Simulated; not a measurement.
Question: CaB₆ in space group Pm-3m (No. 221; Ca on 1a, B on 6f) is relaxed with PBEsol in a plane-wave PAW code. What lattice parameters of the conventional cell result?

Answer: a = 4.127 Å.

Question: Give the free coordinates with the occupied sites.

Answer: In one choice of origin and axes:

| atom | site | symmetry | x | y | z |
|---|---|---|---|---|---|
| Ca | 1a | m-3m | 0.0000 | 0.0000 | 0.0000 |
| B | 6f | 4m.m | 0.2016 | 0.5000 | 0.5000 |

Question: Is it a metal or does it have a gap at this level?

Answer: No gap at this level.

Measured, for comparison: gap (eV) 1.00 [temperature not stated; as given in Zhigang Wu, D. J. Singh, R. E. Cohen, Physical Review B (2004), arXiv:cond-mat/0401246] against 0.00; a (Å) 4.151 [temperature not stated; as given in David J. Singh, Physical Review B (2010), arXiv:1009.1807] against 4.127. The calculation is for a static lattice.

The PBEsol relaxation kept the symmetry of its start; of distortions, only those at the zone centre were tested.

Potentials: the later of the program's two PAW sets.
